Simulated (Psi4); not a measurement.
**HF/def2-TZVPP run of CH2S (methanethial)**

What is the energy change on altering one bond length of CH2S (methanethial) at HF/def2-TZVPP? 

The calculation is run with Psi4 1.11.

**Measured values to compare with.**

From NIST CCCBDB, for the gas: dipole moment 1.65 D.

How close the calculation comes is told below.

### Step 1. Starting point

CH2S has 4 atoms, charge 0, and is taken as a singlet. SMILES: `C=S`. Geometry: relaxed at PBE0-D4/def2-TZVP.

Bond lengths: C1–S2 1.599 Å, C1–H3 1.090 Å, C1–H4 1.090 Å. Angles: S2–C1–H3 122.2°, S2–C1–H4 122.2°, H3–C1–H4 115.6°.

### Step 2. A single-point energy at HF/def2-TZVPP

input.dat

```
memory 1600 MB

molecule geom {
  0 1
  C     -0.096100    -0.033540    -0.040190
  S      1.308390     0.456540     0.547110
  H     -0.972060    -0.177290     0.593080
  H     -0.240220    -0.245710    -1.100000
  symmetry c1
}

set {
  puream        true
  e_convergence 1e-09
  d_convergence 1e-08
  scf_type      pk
}

result, w = energy('hf/def2-TZVPP', return_wfn=True)
```

Run with:

```
psi4 -n 1 input.dat output.dat
```

output.dat:

```text
[...]
  Running in c1 symmetry.
[...]
  Nuclear repulsion =   45.028301881015267
[...]
  Multiplicity = 1
[...]
  Nalpha       = 12
  Nbeta        = 12
[...]
    Number of basis functions: 101
[...]
   @RHF iter   1:  -436.52581985673856   -5.09568e-01   2.34788e-03 DIIS/ADIIS
[...]
   @RHF iter  11:  -436.55283356199556   -1.92131e-11   5.31158e-09 DIIS
[...]
    Orbital Energies [Eh]
    ---------------------
    Doubly Occupied:
       1A    -91.949735     2A    -11.315192     3A     -8.955164
       4A     -6.636119     5A     -6.635616     6A     -6.634108
       7A     -1.066335     8A     -0.810470     9A     -0.640949
      10A     -0.542424    11A     -0.419825    12A     -0.350464
[...]
  @RHF Final Energy:  -436.55283356199556
   => Energetics <=
    Nuclear Repulsion Energy =             45.0283018810152669
    One-Electron Energy =                -691.2494685105028793
    Two-Electron Energy =                 209.6683330674920853
    Total Energy =                       -436.5528335619954987
[...]
 Multipole Moments:
 ------------------------------------------------------------------------------------
     Multipole            Electronic (a.u.)      Nuclear  (a.u.)        Total (a.u.)
 ------------------------------------------------------------------------------------
 L = 1.  Multiply by 2.5417464519 to convert [e a0] to [Debye]
 Dipole X            :          2.0126526           -2.7332674           -0.7206149
 Dipole Y            :          0.7022755           -0.9537189           -0.2514434
 Dipole Z            :          0.8415955           -1.1429262           -0.3013308
 Magnitude           :                                                    0.8205546
[...]
```

Wall time 5.1 s (1 thread of Intel Xeon Platinum 8259CL at 2.50GHz (Skylake/Cascade Lake), shared host); peak memory 0.4 GiB.

### Step 3. The distorted shape: energy and forces at HF/def2-TZVPP

calc.in

```
memory 1600 mb

molecule {
  0 1
  C
  S 1 R2
  H 1 R3 2 A3
  H 1 R4 3 A4 2 D4

  R2 = 1.599279
  R3 = 1.090413
  A3 = 122.18204
  R4 = 1.254
  A4 = 115.6351
  D4 = -179.99877
  symmetry c1
}

set {
  basis def2-TZVPP
  puream true
  e_convergence 1e-09
  d_convergence 1e-08
  scf_type pk
}

e, wfn = gradient("scf", return_wfn=True)
oeprop(wfn, "DIPOLE", "QUADRUPOLE", "WIBERG_LOWDIN_INDICES", title="SCF")
print_variables()
```

Run with:

```
psi4 -n 1 calc.in calc.out
```

calc.out:

```text
[...]
  Running in c1 symmetry.
[...]
  Nuclear repulsion =   44.433904508557347
[...]
  Multiplicity = 1
[...]
  Nalpha       = 12
  Nbeta        = 12
[...]
    Number of basis functions: 101
[...]
   @RHF iter   1:  -436.51177114879840   -5.64768e-01   2.28938e-03 ADIIS/DIIS
[...]
   @RHF iter  11:  -436.53739227116887   -2.12594e-11   5.63391e-09 DIIS
[...]
    Orbital Energies [Eh]
    ---------------------
    Doubly Occupied:
       1A    -91.951651     2A    -11.332076     3A     -8.957006
       4A     -6.637948     5A     -6.637425     6A     -6.635950
       7A     -1.061796     8A     -0.794517     9A     -0.613643
      10A     -0.539653    11A     -0.420914    12A     -0.349334
[...]
  @RHF Final Energy:  -436.53739227116887
   => Energetics <=
    Nuclear Repulsion Energy =             44.4339045085573474
    One-Electron Energy =                -690.0787636172540260
    Two-Electron Energy =                 209.1074668375278236
    Total Energy =                       -436.5373922711688692
[...]
  -Total Gradient:
     Atom            X                  Y                   Z
    ------   -----------------  -----------------  -----------------
       1       -0.000003338917     0.056413368240     0.030126726309
       2        0.000000517871     0.000985776556     0.013958508465
       3        0.000000678567     0.010322085487    -0.003011449591
       4        0.000002142478    -0.067721230284    -0.041073785185
[...]
 Multipole Moments:
 ------------------------------------------------------------------------------------
     Multipole            Electronic (a.u.)      Nuclear  (a.u.)        Total (a.u.)
 ------------------------------------------------------------------------------------
 L = 1.  Multiply by 2.5417464519 to convert [e a0] to [Debye]
 Dipole X            :         -0.0000156            0.0000217            0.0000061
 Dipole Y            :          0.1457655           -0.1240183            0.0217472
 Dipole Z            :          2.4107569           -3.1903873           -0.7796304
 Magnitude           :                                                    0.7799337
 L = 2.  Multiply by 1.3450342976 to convert [e a0^2] to [Debye ang]
 Quadrupole XX       :        -15.0600663            0.0000000          -15.0600663
 Quadrupole XY       :          0.0000921           -0.0000916            0.0000005
[...]
```

Wall time 12 s (1 thread of Intel Xeon Platinum 8259CL at 2.50GHz (Skylake/Cascade Lake), shared host); peak memory 0.4 GiB.

### Step 4. Outcome

Level: HF/def2-TZVPP.

| quantity | value |
| --- | --- |
| first shape: total energy | -436.55283 Eh |
| first shape: dipole moment | 2.09 D |
| first shape: HOMO energy | -9.54 eV |
| first shape: LUMO energy | 1.28 eV |
| first shape: HOMO–LUMO gap | 10.82 eV |
| distorted shape: total energy | -436.53739 Eh |
| distorted shape: dipole moment | 1.98 D |
| distorted shape: HOMO energy | -9.51 eV |
| distorted shape: LUMO energy | 1.28 eV |
| distorted shape: HOMO–LUMO gap | 10.78 eV |
| distorted shape: largest force on an atom | 4.073 eV/Å |
| energy change with the C1–H4 bond stretched from 1.090 to 1.254 Å | 0.420 eV |

**Reading.** With the C1–H4 bond stretched from 1.090 to 1.254 Å the energy rises by 0.42 eV (40.5 kJ/mol). The first shape isn't relaxed at this level, so the change isn't measured from a minimum. The measured dipole moment is 1.65 D (NIST CCCBDB); the computed value is 0.44 D (26 %) too high.
